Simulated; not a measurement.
**TiPbO3, first-principles data**

TiPbO3 (cubic perovskite, Pm-3m), a = 3.967 Å, b = 3.967 Å, c = 3.967 Å, α = 90.00°, β = 90.00°, γ = 90.00°.

Space group Pm-3m (No. 221), cubic perovskite; conventional cell a = b = c = 3.9666 Å, α = β = γ = 90.00°.

Method: the unnamed program at the PBE level (PAW). Geometry: relaxed at this level of theory. Other levels are named where they apply.

### Cell and energy

```yaml
volume_per_atom: 12.48 Å³
density: 8.06 g/cm³
Formation energy from the elements (no fitted shifts): -2252 meV/atom
```

### Electronic structure

```yaml
band_gap: 1.66 eV (smallest direct gap 1.67 eV)
valence_band_maximum: at X
conduction_band_minimum: at Γ
Electron effective mass, band 1 of 3 at the edge: 1.0 along [110], 0.76 along [111] (mₑ)
Electron effective mass, band 2 of 3 at the edge: 0.46 along [100], 0.85 along [110], 0.67 along [111] (mₑ)
Electron effective mass, band 3 of 3 at the edge: 0.46 along [100], 0.46 along [110], 0.67 along [111] (mₑ)
Electron effective mass with spin–orbit coupling, band 1 of 2 at the edge: 1.4 along [100], 0.93 along [110], 0.73 along [111] (mₑ)
Electron effective mass with spin–orbit coupling, band 2 of 2 at the edge: 0.47 along [100], 0.56 along [110], 0.67 along [111] (mₑ)
hole_effective_mass: 0.24, 0.77, 0.77 mₑ (principal values)
Hole effective mass with spin–orbit coupling: 0.23, 0.76, 0.76 mₑ (principal values)
Gap with spin–orbit coupling: 1.62 eV
```

### Mechanics

```yaml
Bulk modulus (Birch–Murnaghan fit): 173 GPa
Pressure derivative B′: 4.5
```

Measured values beside these (the calculation is for a static lattice, so differences also hold thermal and zero-point effects unless the basis says static lattice):

| quantity | measured | PBE | basis and source |
|---|---|---|---|
| a (Å) | 3.930 | 3.967 | 0 K or low temperature; 0 K; cubic phase extrapolated to 0 K; as given in D. I. Bilc, R. Orlando, R. Shaltaf et al., Physical Review B (2008), arXiv:0805.0753 |

This is a known high-temperature phase of the composition, computed here at zero pressure and temperature. The PBE relaxation kept the symmetry of its start; whether a distortion lowers the energy is not shown. The run is not spin-polarised. The references are the lowest solids computed at this level, not always the standard phases (solids in place of the gases). Scalar-relativistic: spin–orbit coupling is off unless named, which matters more the heavier the elements.

Potentials: the earlier of the program's two PAW sets.
